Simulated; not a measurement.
# Bulk modulus of chalcopyrite CdGeAs2: levels of theory against measurement

Reference value: 69.9 GPa (measured, temperature not stated, no zero-point or thermal correction; as tabulated in Toher et al. (2017), arXiv:1611.05714).

| level (code) | value (GPa) | cell (Å³/atom) | difference (%) |
|---|---|---|---|
| LDA | 65.7 | 24.21 | -6.0 |
| PBE | 52.5 | 26.26 | -25 |
| revPBE | 48.5 | 26.91 | -31 |
| PBEsol-D3(BJ) | 65.9 | 24.18 | -5.7 |
| r²SCAN+rVV10 | 63.9 | 24.93 | -8.6 |

The reference's temperature isn't stated, so close values are not ranked against it. Off by more than 20 % (a bound picked here): PBE (-25 %), revPBE (-31 %).

The measured value isn't corrected to a static lattice, so vibrations enter the comparison. A static lattice is as a rule stiffer than a warm one, by over a tenth in soft solids.  Each level is taken at its own relaxed cell. Cutoffs differ between the levels. The program's density-functional and Hartree–Fock values are scalar-relativistic unless marked +SOC, with PAW data made under PBE.

Differences are worked out from the printed values.

The program is a first-principles code.
